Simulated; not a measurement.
# BH₃ (singlet): one geometry, many settings at distance B1–H2 = 1.490 Å

Aim: run BH₃ (singlet) at one geometry under a spread of methods and options, and see what each costs and gives.

The runs use an electronic-structure code, Gaussian basis; the settings change from run to run.

18 further runs of the same task are left out: 4 for a known fault of the program, 10 that didn't finish, 4 set aside as unsound or not needed.

## 1. What is computed

The geometry derives from a PBE0/def2-TZVP stationary point (not a proven minimum). One bond is set to the value named and the two fragments are kept rigid.

4 atoms, charge 0, spin multiplicity 1.

Atoms are counted from 1 here; the program's logs count them from 0.

Bond lengths: B1–H3 1.193 Å, B1–H4 1.193 Å. Angles: H3–B1–H4 120.0°.

## 2. CCSDT(Q)/B/cc-pVDZ

The input, in.yaml:

```yaml
crystal:
  periodic: [false, false, false]
  atoms:
    - {symbol: B, position_ang: [-0.021603, -0.000264, 0.000005]}
    - {symbol: H, position_ang: [1.468287, 0.017910, -0.000317]}
    - {symbol: H, position_ang: [-0.630897, 1.025949, -0.002832]}
    - {symbol: H, position_ang: [-0.605684, -1.041032, 0.003100]}
basis:
  gaussian: {orbitals: cc-pVDZ}
magnetization: {spin_polarized: true, initial_magnetization: 0}
hamiltonian: {xc: {name: PBE0}}
correlation: {method: ccsdt_q_b, electrons: valence, diis_vectors: 12}
scf: {lower_state_search: light}
```

Run with:

```console
$ dft run in.yaml --threads 1 --pin off --events-out ev --progress --plain --max-ram 2393MiB
```

The log of the run (excerpt; [...] marks lines left out):

```text
Functional definition: PBE0
  name "PBE0"
  cite "Adamo & Barone, J. Chem. Phys. 110, 6158 (1999) doi:10.1063/1.478522"
  cite "Perdew, Burke & Ernzerhof, Phys. Rev. Lett. 77, 3865 (1996) doi:10.1103/PhysRevLett.77.3865"
  parent pbe
[...]
527 factors; integrals over basis functions are off by at most 1.6e-7 eV
[...]
mean field -721.97471161 eV, -26.5320812798 hartree, gradient 3.5e-6 eV, S^2 0.000000; 0 other end points of the search recorded, 0 dependent functions left out
1 core orbitals not correlated: weight in the atoms' cores, before any rotation towards them, 1.000 or more for the frozen orbitals, at most 0.000 for the correlated occupied ones
reference -717.33876571 eV, -26.3617134102 hartree; 3, 3 occupied and 25, 25 virtual orbitals, 527 factors
second order -2.59822107 eV of doubles, -0.06250268 eV of singles
cycle   1  -3.14162313 eV  change   -4.8e-1 eV  update   4.9e-2
[...]
cycle  11  -3.37512844 eV  change    9.1e-8 eV  update   4.0e-7
perturbative correction -0.00131097 eV, -0.0000481773 hartree
Total energy: -720.71520512 eV, -26.4857952700 hartree
```

It took 2 s on 1 thread of Intel Xeon 6975P-C, shared host.

From the report: ⟨S²⟩ of the determinant 0.000 (pure singlet: 0.00); correlation -3.3764 eV; T1 0.010; largest double amplitude 0.07. The orbitals are Kohn-Sham ones, so correlation energy and T1 don't compare with those on Hartree-Fock orbitals.

## 3. BCCD(T) on RHF/cc-pVDZ

in.yaml, as its differences from that of step 2:

```diff
@@ -9,5 +9,4 @@
   gaussian: {orbitals: cc-pVDZ}
-magnetization: {spin_polarized: true, initial_magnetization: 0}
-hamiltonian: {xc: {name: PBE0}}
-correlation: {method: ccsdt_q_b, electrons: valence, diis_vectors: 12}
+magnetization: {spin_polarized: false}
+correlation: {method: bccd_t, electrons: all}
 scf: {lower_state_search: light}
```

Launched as before.

The log of the run (excerpt; [...] marks lines left out):

```text
Functional definition: HF
  name "HF"
  cite "Fock, Z. Phys. 61, 126 (1930) doi:10.1007/BF01340294"
  parent pbe
[...]
260 factors; integrals over basis functions are off by at most 1.2e-3 eV
[...]
mean field -717.42807266 eV, -26.3649953802 hartree, gradient 1.8e-6 eV, S^2 0.000000; 0 other end points of the search recorded, 0 dependent functions left out
reference -717.42807266 eV, -26.3649953802 hartree; 4, 4 occupied and 25, 25 virtual orbitals, 260 factors
second order -2.59001642 eV of doubles, -0.00000000 eV of singles
cycle   1  -3.09823555 eV  change   -5.1e-1 eV  update   4.8e-2
[...]
cycle   8  -3.27901208 eV  change    5.9e-7 eV  update   2.7e-6
perturbative correction -0.05067019 eV, -0.0018620953 hartree
Total energy: -720.75775494 eV, -26.4873589468 hartree
```

It took 0.18 s on 1 thread of Intel Xeon 6975P-C, shared host.

From the report: correlation -3.3297 eV; largest double amplitude 0.07.

## 4. CCSD(T)/x2c-TZVPPall

in.yaml, as its differences from that of step 3:

```diff
@@ -8,5 +8,6 @@
 basis:
-  gaussian: {orbitals: cc-pVDZ}
+  gaussian: {orbitals: x2c-TZVPPall}
 magnetization: {spin_polarized: false}
-correlation: {method: bccd_t, electrons: all}
-scf: {lower_state_search: light}
+hamiltonian: {xc: {name: r2SCAN}, pseudopotentials: {relativity: scalar}}
+correlation: {method: ccsd_t, electrons: outside_noble_gas}
+output: {forces: true}
```

Same command.

The log of the run (excerpt; [...] marks lines left out):

```text
Functional definition: r2SCAN
  name "r2SCAN"
  cite "Furness, Kaplan, Ning, Perdew & Sun, J. Phys. Chem. Lett. 11, 8208 (2020) doi:10.1021/acs.jpclett.0c02405"
  cite "Furness, Kaplan, Ning, Perdew & Sun, J. Phys. Chem. Lett. 11, 9248 (2020) doi:10.1021/acs.jpclett.0c03077"
  parent r2scan
[...]
412 factors; integrals over basis functions are off by at most 1.2e-3 eV
[...]
mean field -722.95749861 eV, -26.5681980356 hartree, gradient 7.5e-7 eV, S^2 0.000000; 0 other end points of the search recorded, 0 dependent functions left out
1 core orbitals not correlated: weight in the atoms' cores, before any rotation towards them, 1.000 or more for the frozen orbitals, at most 0.000 for the correlated occupied ones
reference -717.70954410 eV, -26.3753392647 hartree; 3, 3 occupied and 69, 69 virtual orbitals, 412 factors
second order -3.16528224 eV of doubles, -0.09160639 eV of singles
cycle   1  -3.67036964 eV  change   -4.1e-1 eV  update   4.6e-2
[...]
cycle   8  -3.83797223 eV  change   -6.5e-7 eV  update   3.1e-6
perturbative correction -0.08074058 eV, -0.0029671616 hartree
[...]
Total energy: -721.62825692 eV, -26.5193493045 hartree
Relativity: scalar
Atom 0 at    -0.021603    -0.000264     0.000005 Å, force     3.165570     0.038612    -0.000684 eV/Å
Atom 1 at     1.468287     0.017910    -0.000317 Å, force    -3.578621    -0.043651     0.000773 eV/Å
Atom 2 at    -0.630897     1.025949    -0.002832 Å, force     0.206762    -0.016834     0.000011 eV/Å
Atom 3 at    -0.605684    -1.041032     0.003100 Å, force     0.206289     0.021872    -0.000100 eV/Å
Dipole moment:    -0.090370    -0.001102     0.000020 e Å
```

Run time: 2.1 s. Hardware: 1 thread of Intel Xeon 6975P-C, shared host.

From the report: correlation -3.9187 eV; T1 0.011; largest double amplitude 0.05. The orbitals are Kohn-Sham ones, so correlation energy and T1 don't compare with those on Hartree-Fock orbitals.

## 5. MRCISD+Q(relaxed)(4,7)/6-31G

The input, in.yaml:

```yaml
crystal:
  periodic: [false, false, false]
  atoms:
    - {symbol: B, position_ang: [-0.021603, -0.000264, 0.000005]}
    - {symbol: H, position_ang: [1.468287, 0.017910, -0.000317]}
    - {symbol: H, position_ang: [-0.630897, 1.025949, -0.002832]}
    - {symbol: H, position_ang: [-0.605684, -1.041032, 0.003100]}
basis:
  gaussian: {orbitals: 6-31G}
correlation: {method: fic_mrcisd_q_relaxed, electrons: valence, active_space: {window: {electrons: 4, orbitals: 7}}}
```

The command is unchanged.

The log of the run:

```text
Functional definition: HF
  name "HF"
  cite "Fock, Z. Phys. 61, 126 (1930) doi:10.1007/BF01340294"
  parent pbe
  exchange = exact_x
  correlation = 0
222 factors; integrals over basis functions are off by at most 3.1e-4 eV
mean field evaluation 1: about -716.5991 eV, gradient 8.8e0 eV
mean field evaluation 2: about -716.5932 eV, gradient 8.8e0 eV
mean field evaluation 4: about -716.9960 eV, gradient 3.7e-1 eV
mean field evaluation 8: about -716.9966 eV, gradient 3.7e-7 eV
mean field -716.99662015 eV, -26.3491397926 hartree, gradient 2.7e-6 eV, S^2 0.000000; 0 other end points of the search recorded, 0 dependent functions left out
reference -716.99662015 eV, -26.3491397926 hartree; 4, 4 occupied and 11, 11 virtual orbitals, 222 factors
state -718.25226164 eV, -26.3952837662 hartree
contracted CI cycle   1: correlation -0.00000000 eV, -0.0000000000 hartree, residual 6.55e0 eV
contracted CI cycle   2: correlation -0.83175033 eV, -0.0305662607 hartree, residual 1.27e0 eV
contracted CI cycle   3: correlation -0.86378596 eV, -0.0317435485 hartree, residual 4.49e-1 eV
contracted CI cycle   4: correlation -0.86736156 eV, -0.0318749493 hartree, residual 1.71e-1 eV
contracted CI cycle   5: correlation -0.86786507 eV, -0.0318934529 hartree, residual 5.86e-2 eV
contracted CI cycle   6: correlation -0.86792474 eV, -0.0318956458 hartree, residual 1.96e-2 eV
contracted CI cycle   7: correlation -0.86793261 eV, -0.0318959352 hartree, residual 7.33e-3 eV
contracted CI cycle   8: correlation -0.86793373 eV, -0.0318959761 hartree, residual 2.78e-3 eV
contracted CI cycle   9: correlation -0.86793389 eV, -0.0318959823 hartree, residual 1.10e-3 eV
state -718.25226164 eV, -26.3952837662 hartree; corrected -719.13757541 eV, -26.4278184475 hartree
state -718.24668146 eV, -26.3950786985 hartree
contracted CI cycle   1: correlation 0.00000000 eV, 0.0000000000 hartree, residual 6.55e0 eV
contracted CI cycle   2: correlation -0.83135847 eV, -0.0305518602 hartree, residual 1.34e0 eV
contracted CI cycle   3: correlation -0.86741536 eV, -0.0318769265 hartree, residual 5.27e-1 eV
contracted CI cycle   4: correlation -0.87250032 eV, -0.0320637953 hartree, residual 2.12e-1 eV
contracted CI cycle   5: correlation -0.87329084 eV, -0.0320928466 hartree, residual 8.04e-2 eV
contracted CI cycle   6: correlation -0.87340999 eV, -0.0320972253 hartree, residual 3.14e-2 eV
contracted CI cycle   7: correlation -0.87343031 eV, -0.0320979719 hartree, residual 1.35e-2 eV
contracted CI cycle   8: correlation -0.87343427 eV, -0.0320981174 hartree, residual 5.89e-3 eV
contracted CI cycle   9: correlation -0.87343504 eV, -0.0320981458 hartree, residual 2.49e-3 eV
contracted CI cycle  10: correlation -0.87343517 eV, -0.0320981503 hartree, residual 1.08e-3 eV
state -718.24668146 eV, -26.3950786985 hartree; corrected -719.13779224 eV, -26.4278264155 hartree
state -718.24668146 eV, -26.3950786985 hartree; corrected -719.13779224 eV, -26.4278264155 hartree
WARN: the results are in doubt because another end's mean lies 0.006 eV lower, and its corrected mean 0.000 eV higher
Total energy: -719.13779224 eV, -26.4278264155 hartree
In doubt: another end's mean lies 0.006 eV lower, and its corrected mean 0.000 eV higher
```

Wall time 1.7 s (1 thread of Intel Xeon 6975P-C, shared host).

From the report: 441 determinants; active occupations 1.98, 1.96, 0.04, 0.02, 0.00, 0.00, 0.00. Mind the lines of doubt at the end of the log.

## 6. CCSD(T) on UHF/def2-mTZVP

in.yaml, as its differences from that of step 5:

```diff
@@ -8,3 +8,5 @@
 basis:
-  gaussian: {orbitals: 6-31G}
-correlation: {method: fic_mrcisd_q_relaxed, electrons: valence, active_space: {window: {electrons: 4, orbitals: 7}}}
+  gaussian: {orbitals: def2-mTZVP}
+magnetization: {spin_polarized: true, initial_magnetization: 0}
+correlation: {method: ccsd_t, electrons: outside_noble_gas}
+output: {forces: true}
```

Launched as before.

The log of the run (excerpt; [...] marks lines left out):

```text
Functional definition: HF
  name "HF"
  cite "Fock, Z. Phys. 61, 126 (1930) doi:10.1007/BF01340294"
  parent pbe
[...]
284 factors; integrals over basis functions are off by at most 9.7e-4 eV
[...]
mean field -717.48800550 eV, -26.3671978713 hartree, gradient 1.0e-6 eV, S^2 0.000000; 0 other end points of the search recorded, 0 dependent functions left out
1 core orbitals not correlated: weight in the atoms' cores, before any rotation towards them, 1.000 or more for the frozen orbitals, at most 0.000 for the correlated occupied ones
reference -717.48800550 eV, -26.3671978713 hartree; 3, 3 occupied and 24, 24 virtual orbitals, 284 factors
second order -2.07133508 eV of doubles, -0.00000000 eV of singles
cycle   1  -2.45353353 eV  change   -3.8e-1 eV  update   4.9e-2
[...]
cycle   9  -2.63293847 eV  change    7.4e-7 eV  update   7.2e-7
perturbative correction -0.05166380 eV, -0.0018986095 hartree
[...]
Total energy: -720.17260776 eV, -26.4658551847 hartree
Atom 0 at    -0.021603    -0.000264     0.000005 Å, force     2.986355     0.036426    -0.000645 eV/Å
Atom 1 at     1.468287     0.017910    -0.000317 Å, force    -3.457676    -0.042175     0.000747 eV/Å
Atom 2 at    -0.630897     1.025949    -0.002832 Å, force     0.236543    -0.069467     0.000157 eV/Å
Atom 3 at    -0.605684    -1.041032     0.003100 Å, force     0.234778     0.075216    -0.000259 eV/Å
Dipole moment:    -0.086510    -0.001055     0.000019 e Å
```

Wall time 0.42 s (1 thread of Intel Xeon 6975P-C, shared host).

From the report: ⟨S²⟩ of the determinant 0.000 (pure singlet: 0.00); correlation -2.6846 eV; T1 0.011; largest double amplitude 0.05.

## 7. CCSD/cc-pVDZ

in.yaml, as its differences from that of step 6:

```diff
@@ -8,5 +8,6 @@
 basis:
-  gaussian: {orbitals: def2-mTZVP}
-magnetization: {spin_polarized: true, initial_magnetization: 0}
-correlation: {method: ccsd_t, electrons: outside_noble_gas}
-output: {forces: true}
+  gaussian: {orbitals: cc-pVDZ}
+magnetization: {spin_polarized: false}
+hamiltonian: {xc: {name: B3LYP}}
+correlation: {method: ccsd, electrons: outside_noble_gas}
+scf: {lower_state_search: off}
```

The command is unchanged.

The log of the run (excerpt; [...] marks lines left out):

```text
Functional definition: B3LYP
  name "B3LYP"
  cite "Stephens, Devlin, Chabalowski & Frisch, J. Phys. Chem. 98, 11623 (1994) doi:10.1021/j100096a001"
  cite "Becke, Phys. Rev. A 38, 3098 (1988) doi:10.1103/PhysRevA.38.3098"
  cite "Lee, Yang & Parr, Phys. Rev. B 37, 785 (1988) doi:10.1103/PhysRevB.37.785"
  cite "Vosko, Wilk & Nusair, Can. J. Phys. 58, 1200 (1980) doi:10.1139/p80-159"
[...]
260 factors; integrals over basis functions are off by at most 1.2e-3 eV
[...]
mean field -723.45264189 eV, -26.5863942156 hartree, gradient 4.4e-6 eV, S^2 0.000000; 0 other end points of the search recorded, 0 dependent functions left out
1 core orbitals not correlated: weight in the atoms' cores, before any rotation towards them, 1.000 or more for the frozen orbitals, at most 0.000 for the correlated occupied ones
reference -717.34095986 eV, -26.3617940436 hartree; 3, 3 occupied and 25, 25 virtual orbitals, 260 factors
second order -2.59693351 eV of doubles, -0.05829017 eV of singles
cycle   1  -3.13778112 eV  change   -4.8e-1 eV  update   4.6e-2
[...]
cycle   8  -3.30755654 eV  change    2.2e-6 eV  update   2.4e-6
Total energy: -720.64851640 eV, -26.4833445045 hartree
Checks for a lower state left out: stability, starts, cluster_reference, orbital_swaps, neighbouring_geometries, increment
```

Wall time 0.18 s (1 thread of Intel Xeon 6975P-C, shared host).

From the report: correlation -3.3076 eV; T1 0.009; largest double amplitude 0.07. The orbitals are Kohn-Sham ones, so correlation energy and T1 don't compare with those on Hartree-Fock orbitals.

## 8. CCSD/cc-pVDZ

in.yaml, as its differences from that of step 7:

```diff
@@ -10,4 +10,4 @@
 magnetization: {spin_polarized: false}
-hamiltonian: {xc: {name: B3LYP}}
+hamiltonian: {xc: {name: PBE0}}
 correlation: {method: ccsd, electrons: outside_noble_gas}
-scf: {lower_state_search: off}
+accuracy: high
```

The command is unchanged.

The log of the run (excerpt; [...] marks lines left out):

```text
Functional definition: PBE0
  name "PBE0"
  cite "Adamo & Barone, J. Chem. Phys. 110, 6158 (1999) doi:10.1063/1.478522"
  cite "Perdew, Burke & Ernzerhof, Phys. Rev. Lett. 77, 3865 (1996) doi:10.1103/PhysRevLett.77.3865"
  parent pbe
[...]
604 factors; integrals over basis functions are off by at most 3.2e-9 eV
[...]
mean field -721.97472641 eV, -26.5320818234 hartree, gradient 9.6e-8 eV, S^2 0.000000; 0 other end points of the search recorded, 0 dependent functions left out
1 core orbitals not correlated: weight in the atoms' cores, before any rotation towards them, 1.000 or more for the frozen orbitals, at most 0.000 for the correlated occupied ones
reference -717.33876584 eV, -26.3617134150 hartree; 3, 3 occupied and 25, 25 virtual orbitals, 604 factors
second order -2.59822109 eV of doubles, -0.06250249 eV of singles
cycle   1  -3.14162286 eV  change   -4.8e-1 eV  update   4.6e-2
[...]
cycle  18  -3.31165185 eV  change  -4.3e-10 eV  update  4.1e-10
Total energy: -720.65041769 eV, -26.4834143757 hartree
```

Run time: 0.54 s. Hardware: 1 thread of Intel Xeon 6975P-C, shared host.

From the report: correlation -3.3117 eV; T1 0.010; largest double amplitude 0.07. The orbitals are Kohn-Sham ones, so correlation energy and T1 don't compare with those on Hartree-Fock orbitals.

## 9. CASCI(2,6)/6-31G*

in.yaml, as its differences from that of step 8:

```diff
@@ -8,6 +8,5 @@
 basis:
-  gaussian: {orbitals: cc-pVDZ}
-magnetization: {spin_polarized: false}
-hamiltonian: {xc: {name: PBE0}}
-correlation: {method: ccsd, electrons: outside_noble_gas}
-accuracy: high
+  gaussian: {orbitals: "6-31G*"}
+correlation: {active_space: {window: {electrons: 2, orbitals: 6}, fixed_orbitals: true}}
+scf: {lower_state_search: light}
+output: {forces: true}
```

Launched as before.

The log of the run (excerpt; [...] marks lines left out):

```text
Functional definition: HF
  name "HF"
  cite "Fock, Z. Phys. 61, 126 (1930) doi:10.1007/BF01340294"
  parent pbe
[...]
235 factors; integrals over basis functions are off by at most 1.2e-3 eV
[...]
mean field -717.34713340 eV, -26.3620209170 hartree, gradient 9.1e-7 eV, S^2 0.000000; 0 other end points of the search recorded, 0 dependent functions left out
reference -717.34713340 eV, -26.3620209170 hartree; 4, 4 occupied and 17, 17 virtual orbitals, 235 factors
state -717.57071985 eV, -26.3702375674 hartree
[...]
Total energy: -717.57071985 eV, -26.3702375674 hartree
Atom 0 at    -0.021603    -0.000264     0.000005 Å, force     2.767738     0.033760    -0.000598 eV/Å
Atom 1 at     1.468287     0.017910    -0.000317 Å, force    -3.329425    -0.040611     0.000720 eV/Å
Atom 2 at    -0.630897     1.025949    -0.002832 Å, force     0.282634    -0.143355     0.000361 eV/Å
Atom 3 at    -0.605684    -1.041032     0.003100 Å, force     0.279053     0.150206    -0.000482 eV/Å
Dipole moment:    -0.098983    -0.001207     0.000021 e Å
```

Wall time 0.09 s (1 thread of Intel Xeon 6975P-C, shared host).

From the report: 14 determinants; active occupations 1.98, 0.02, 0.00, 0.00, 0.00, 0.00.

## 10. MRCISD+Q(2,6)/cc-pVDZ

The input, in.yaml:

```yaml
crystal:
  periodic: [false, false, false]
  atoms:
    - {symbol: B, position_ang: [-0.021603, -0.000264, 0.000005]}
    - {symbol: H, position_ang: [1.468287, 0.017910, -0.000317]}
    - {symbol: H, position_ang: [-0.630897, 1.025949, -0.002832]}
    - {symbol: H, position_ang: [-0.605684, -1.041032, 0.003100]}
basis:
  gaussian: {orbitals: cc-pVDZ, fitting: {mean_field: def2-universal-jkfit}, point_charges: [{charge: 0.50, position_ang: [4.457, -0.614, -0.496]}]}
correlation: {method: fic_mrcisd_q, electrons: all, active_space: {window: {electrons: 2, orbitals: 6}}}
```

Launched as before.

The log of the run (excerpt; [...] marks lines left out):

```text
Functional definition: HF
  name "HF"
  cite "Fock, Z. Phys. 61, 126 (1930) doi:10.1007/BF01340294"
  parent pbe
[...]
129 factors; integrals over basis functions are off by at most 4.6e-1 eV
[...]
mean field -717.51515652 eV, -26.3681956527 hartree, gradient 1.5e-6 eV, S^2 0.000000; 0 other end points of the search recorded, 0 dependent functions left out
reference -717.51515652 eV, -26.3681956527 hartree; 4, 4 occupied and 25, 25 virtual orbitals, 129 factors
state -718.42100044 eV, -26.4014848031 hartree
contracted CI cycle   1: correlation 0.00000000 eV, 0.0000000000 hartree, residual 1.25e1 eV
contracted CI cycle   2: correlation -2.22620949 eV, -0.0818116897 hartree, residual 2.51e0 eV
contracted CI cycle   3: correlation -2.32431150 eV, -0.0854168720 hartree, residual 7.90e-1 eV
contracted CI cycle   4: correlation -2.33412878 eV, -0.0857776505 hartree, residual 2.72e-1 eV
contracted CI cycle   5: correlation -2.33522700 eV, -0.0858180093 hartree, residual 1.04e-1 eV
contracted CI cycle   6: correlation -2.33538439 eV, -0.0858237935 hartree, residual 3.64e-2 eV
contracted CI cycle   7: correlation -2.33540531 eV, -0.0858245623 hartree, residual 1.34e-2 eV
contracted CI cycle   8: correlation -2.33540808 eV, -0.0858246638 hartree, residual 5.48e-3 eV
contracted CI cycle   9: correlation -2.33540856 eV, -0.0858246815 hartree, residual 2.27e-3 eV
contracted CI cycle  10: correlation -2.33540865 eV, -0.0858246848 hartree, residual 9.45e-4 eV
state -718.42100044 eV, -26.4014848031 hartree; corrected -720.85895870 eV, -26.4910781164 hartree
Total energy: -720.85895870 eV, -26.4910781164 hartree
```

Wall time 0.51 s (1 thread of Intel Xeon 6975P-C, shared host).

From the report: 36 determinants; active occupations 1.95, 0.03, 0.01, 0.01, 0.00, 0.00.

## 11. The runs in one table

Where basis and cores are those of an earlier FCI/cc-pVDZ run (-720.7284 eV), and the state is the same kind, the miss against it is given. † marks a result that the program doubts.

```tsv
level	correlated	functions	energy (eV)	from FCI (meV)	time
CCSDT(Q)/B/cc-pVDZ (on PBE0 orbitals)	valence	29	-720.7152	13.2	2 s
BCCD(T) on RHF/cc-pVDZ	all	29	-720.7578		0.18 s
CCSD(T)/x2c-TZVPPall (on r2SCAN orbitals, relativity set)	outside noble gas	73	-721.6283		2.1 s
MRCISD+Q(relaxed)(4,7)/6-31G †	valence	15	-719.1378		1.7 s
CCSD(T) on UHF/def2-mTZVP	outside noble gas	28	-720.1726		0.42 s
CCSD/cc-pVDZ (on B3LYP orbitals)	outside noble gas	29	-720.6485	79.8	0.18 s
CCSD/cc-pVDZ (on PBE0 orbitals)	outside noble gas	29	-720.6504	77.9	0.54 s
CASCI(2,6)/6-31G*		21	-717.5707		0.09 s
MRCISD+Q(2,6)/cc-pVDZ (beside a point charge)	all	29	-720.8590		0.51 s
```

## 12. Results

| quantity | value |
| --- | --- |
| runs | 9 |
| quickest | CASCI(2,6)/6-31G*, 0.09 s |
| slowest | CCSD(T)/x2c-TZVPPall (on r2SCAN orbitals, relativity set), 2.1 s |

In words: Total energies in different bases, with other cores or another treatment of relativity can't be set against each other. CCSD(T)/x2c-TZVPPall (on r2SCAN orbitals, relativity set) took 24 times as long as CASCI(2,6)/6-31G*; the jobs differ in more than the method. Among the correlated runs with a miss given, it spans +13 to +80 meV. Cores frozen from Kohn-Sham orbitals shift the total energy.
